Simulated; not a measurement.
Question: Al2Se3 in space group Cc (No. 9; Pearson symbol mS20) is relaxed with DFT-PBE with PAW potentials. What lattice parameters of the conventional cell result?

Answer: a = 11.953 Å, b = 6.842 Å, c = 7.432 Å, β = 121.0°.

Question: Give the free coordinates with the occupied sites.

Answer: In one choice of origin and axes:

```tsv
atom	site	symmetry	x	y	z
Al	4a	1	0.4588	0.0964	0.3706
Al	4a	1	0.2996	0.5644	0.3835
Se	4a	1	0.0015	0.0895	0.0131
Se	4a	1	0.3283	0.0864	0.9851
Se	4a	1	0.1619	0.4097	0.4976
```

Question: Is it a metal or does it have a gap at this level?

Answer: A gap of 1.80 eV.

Measured, for comparison: gap (eV) 3.10 [compiled measured gap; temperature not stated; as given in Manish Kothakonda, Aaron D. Kaplan, Eric B. Isaacs et al., ACS Materials Au (2022), arXiv:2208.02841] against 1.80 (no spin–orbit coupling). The calculation is for a static lattice.

The first step of the workflow began from a Materials Project structure, measured or hypothetical; the Crystallography Open Database files this formula in space group No. 9, but the cells were not matched. Its standing as an ambient phase is unchecked. The cell was relaxed with PBE under the symmetry of its start; whether a distortion lowers the energy is not shown. Spin–orbit coupling is left out wherever it is not named.

Potentials: the earlier of the program's two PAW sets.
